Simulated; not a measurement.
# BHO (singlet): inputs that go wrong at scale of all distances = 2.439

3 inputs are run for BHO (singlet) as typed; the log has to tell whether the result can be used and what must change.

The runs use an electronic-structure code, Gaussian basis; the settings change from run to run.

12 further runs of the same task are left out: 10 that didn't finish, 2 set aside as unsound or not needed.

## 1. The geometry

The geometry derives from a PBE0/def2-TZVP stationary point (not a proven minimum). All distances are scaled together.

3 atoms, charge 0, spin multiplicity 1.

Atoms are counted from 1 here; the program's logs count them from 0.

No contacts short enough for the rule that draws bonds.

## 2. Try 1

The input, in.yaml:

```yaml
crystal:
  periodic: [false, false, false]
  atoms:
    - {symbol: B, position_ang: [0.000000, 0.000000, 2.842555]}
    - {symbol: O, position_ang: [0.000000, 0.000000, -0.260027]}
    - {symbol: H, position_ang: [0.000000, 0.000000, -2.582528]}
basis:
  gaussian: {orbitals: "6-31G*"}
magnetization: {spin_polarized: false}
correlation: {method: fic_mrcisd_q, electrons: valence}
scf: {lower_state_search: light}
```

Command:

```
$ dft run in.yaml --threads 1 --pin off --events-out ev --progress --plain --max-ram 2393MiB
```

Output:

```text
Error: this correlation method needs an active space: name one as the reference
```

Wall time 0.03 s (1 thread of Arm Neoverse V1, shared host).

**Diagnosis.** The run was refused. This method needs an active space and has none. Cure: add an active_space block.

## 3. Try 2

The input, in.yaml:

```yaml
crystal:
  periodic: [false, false, false]
  atoms:
    - {symbol: B, position_ang: [0.000000, 0.000000, 2.842555]}
    - {symbol: O, position_ang: [0.000000, 0.000000, -0.260027]}
    - {symbol: H, position_ang: [0.000000, 0.000000, -2.582528]}
basis:
  gaussian: {orbitals: def2-SVP}
correlation: {method: fic_mrcisd_q, electrons: outside_noble_gas, active_space: {window: {electrons: 2, orbitals: 2}, places: [1, 2]}}
accuracy: high
```

Launched as before.

Output:

```text
Error: invalid value for `correlation.active_space`: name one of window, places and ras
```

Run time: 0.03 s. Hardware: 1 thread of Arm Neoverse V1, shared host.

What is wrong: The run was refused. The active space is defined twice. Fix: keep one definition.

## 4. Try 3

The input, in.yaml:

```yaml
crystal:
  periodic: [false, false, false]
  atoms:
    - {symbol: B, position_ang: [0.000000, 0.000000, 2.842555]}
    - {symbol: O, position_ang: [0.000000, 0.000000, -0.260027]}
    - {symbol: H, position_ang: [0.000000, 0.000000, -2.582528]}
basis:
  gaussian: {orbitals: 6-31G}
correlation: {active_space: {ras: {orbitals: [5, 0, 13], electrons: 11, max_holes: 2, max_particles: 2}, fixed_orbitals: true}}
```

Launched as before.

Output:

```text
Functional definition: HF
  name "HF"
  cite "Fock, Z. Phys. 61, 126 (1930) doi:10.1007/BF01340294"
  parent pbe
  exchange = exact_x
  correlation = 0
236 factors; integrals over basis functions are off by at most 2.3e-4 eV
mean field evaluation 1: about -2693.0756 eV, gradient 6.5e1 eV
mean field evaluation 2: about -2693.0758 eV, gradient 6.5e1 eV
mean field evaluation 4: about -2697.8137 eV, gradient 5.7e1 eV
mean field evaluation 8: about -2705.2516 eV, gradient 3.6e1 eV
mean field evaluation 16: about -2708.9781 eV, gradient 6.5e-4 eV
mean field evaluation 32: about -2707.6005 eV, gradient 2.6e0 eV
mean field evaluation 64: about -2708.9781 eV, gradient 1.0e-3 eV
mean field evaluation 96: about -2700.2027 eV, gradient 8.2e-1 eV
mean field evaluation 128: about -2707.2102 eV, gradient 1.2e1 eV
mean field evaluation 160: about -2707.6472 eV, gradient 1.0e0 eV
mean field evaluation 192: about -2708.9781 eV, gradient 2.7e-6 eV
mean field -2708.97811033 eV, -99.5531093433 hartree, gradient 2.7e-6 eV, S^2 0.000000; 11 other end points of the search recorded, 0 dependent functions left out
reference -2708.97811033 eV, -99.5531093433 hartree; 7, 7 occupied and 13, 13 virtual orbitals, 236 factors
Error: 11 electrons in 18 orbitals form no window around the highest filled level of the reference
```

It took 0.24 s on 1 thread of Arm Neoverse V1, shared host.

Diagnosis: The run stopped with an error. The electron count of the restricted space is wrong. To mend it, count the correlated electrons again.

## 5. How the runs ended

| try | level | ended | cause | time |
| --- | --- | --- | --- | --- |
| 1 | 'fic_mrcisd_q'/6-31G* | refused | this method needs an active space and has none | 0.03 s |
| 2 | MRCISD+Q(2,2)/def2-SVP | refused | the active space is defined twice | 0.03 s |
| 3 | CISD/6-31G | stopped by an error | the electron count of the restricted space is wrong | 0.24 s |

2 refused, 1 stopped by an error.
